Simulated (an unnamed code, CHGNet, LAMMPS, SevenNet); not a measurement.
## How well does each level of theory give the elastic constant C12 of graphite?

Reference value: 139 ± 36 GPa (measured, temperature not stated, not corrected to a static lattice; as tabulated in Savini et al. (2010), arXiv:1008.3639).

```csv
level (code),value (GPa),cell (Å³/atom),difference (%)
LCBOP C.lcbop (LAMMPS),222,8.76,+60
CHGNet 0.3.0,194,10.13,+40
SevenNet-0,216,11.30,+55
LDA (unnamed code),211,8.61,+52
PBEsol (unnamed code),184,9.53,+32
r²SCAN (unnamed code),179,9.22,+29
```

Leaving aside CHGNet 0.3.0 (doubt noted below), SevenNet-0 (doubt noted below): Of the ranked levels r²SCAN (+29 %) comes nearest. Among them LCBOP C.lcbop (+60 %) misses by most. All 4 levels lie above the reference. Its uncertainty of ±36 GPa is nearly as large as the misses of r²SCAN and PBEsol and far larger than the gap between these two, so their order isn't settled.

The reference isn't brought to a static lattice, while the calculations are for one, so the differences are not the levels' errors alone.  CHGNet 0.3.0, SevenNet-0: the structure is the same graphite, but its layers lie further apart than at the first-principles levels shown. Both potentials are trained on PBE data, which have no dispersion term. CHGNet 0.3.0's elastic constants also break the hexagonal symmetry: C11 (843 GPa) and C22 (830 GPa) should be equal, and C66 (287 GPa) should be (C11 − C12)/2 but is clearly lower. Its C12 is thus only a rough figure, and its difference from the reference means little. LDA: LDA has no dispersion term either, though it tends to give short spacings of layers, chains or molecules. PBEsol, r²SCAN: the cell comes from a level without a dispersion term, which matters for the spacing of layers, chains or molecules. Each level is taken at its own relaxed cell. Cutoffs differ between the levels. The unnamed code's density-functional and Hartree–Fock values are scalar-relativistic unless marked +SOC, with PAW data made under PBE.

Empirical potentials (LCBOP C.lcbop) are fitted to chosen data: where that held the value shown, agreement is built in, and what lay outside the fit can be far off. Machine-learned potentials (CHGNet 0.3.0, SevenNet-0) are trained on DFT data: a solid inside that data is no test of them.

Differences are worked out from the printed values.

The unnamed code is a quantum-chemistry and plane-wave program.
